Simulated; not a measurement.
We consider chalcopyrite CuGaS₂, described by rVV10 (PAW).

Settings: plane-wave cutoff 520 eV, 10×10×10 k mesh, Fermi–Dirac smearing 0.01 eV, no spin polarisation, scalar-relativistic PAW data made under PBE.

Response to compression and expansion (c/a stays at 1.981):

Shape and atoms are relaxed at each volume.

| V (Å³/atom) | P (GPa) | direct gap at Γ (eV) |
|---|---|---|
| 18.630 | 3.38 | 0.669 |
| 19.018 | 1.60 | 0.564 |
| 19.406 | 0.01 | 0.464 |
| 19.794 | -1.40 | 0.369 |
| 20.182 | -2.66 | 0.279 |

A straight line through the gaps at Γ against ln V gives a volume deformation potential dE_g(Γ)/d ln V of -4.9 eV: the gap at Γ widens under compression.

Measured, for comparison: band gap 2.5 eV (temperature not stated, no zero-point or thermal correction, direct or pseudo-direct at Γ; as tabulated in Ghosh et al. (2024), arXiv:2401.16805).

Note: the bulk modulus comes from volumes at which shape and atoms were relaxed.

Spin–orbit coupling is not included.
